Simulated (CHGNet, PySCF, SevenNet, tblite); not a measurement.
How well does each level of theory give the cohesive energy of zinc-blende GaP?

Reference value: 3.61 eV/atom (measured, static lattice: zero-point vibration energy added, sources range from 3.61 to 3.69; as tabulated in Mejia-Rodriguez and Trickey (2018), arXiv:1807.09216).

Q: What do GFN1-xTB, CHGNet 0.3.0, SevenNet-0, SevenNet-l3i5, PBE give, and how far is each from the reference?

A: 
```tsv
level (code)	value (eV/atom)	cell (Å³/atom)	error (eV/atom)
GFN1-xTB (tblite)	6.17	22.64	+2.56
CHGNet 0.3.0 (CHGNet)	3.32	20.82	-0.29
SevenNet-0 (SevenNet)	3.38	20.88	-0.23
SevenNet-l3i5 (SevenNet)	3.46	20.86	-0.15
PBE (PySCF)	3.39 ± 0.06	21.02	-0.22
```

A ± on a computed value is a rough bar: the spread of its extrapolation, a floor set from checks against published values, or a statistical error. GFN1-xTB: the free atoms are run in the same model without spin. GFN1-xTB: the method was fitted mainly to molecules. GFN1-xTB: the run uses a supercell at the zone centre in place of a k mesh. CHGNet 0.3.0, SevenNet-0, SevenNet-l3i5: free atoms can lie outside what these potentials were trained on. CHGNet 0.3.0: the energies of CHGNet 0.3.0 hold corrections fitted to measured formation enthalpies. Each level is taken at its own relaxed cell.

Machine-learned potentials (CHGNet 0.3.0, SevenNet-0, SevenNet-l3i5) are trained on DFT data, which may include these solids.

Differences are worked out from the printed values.
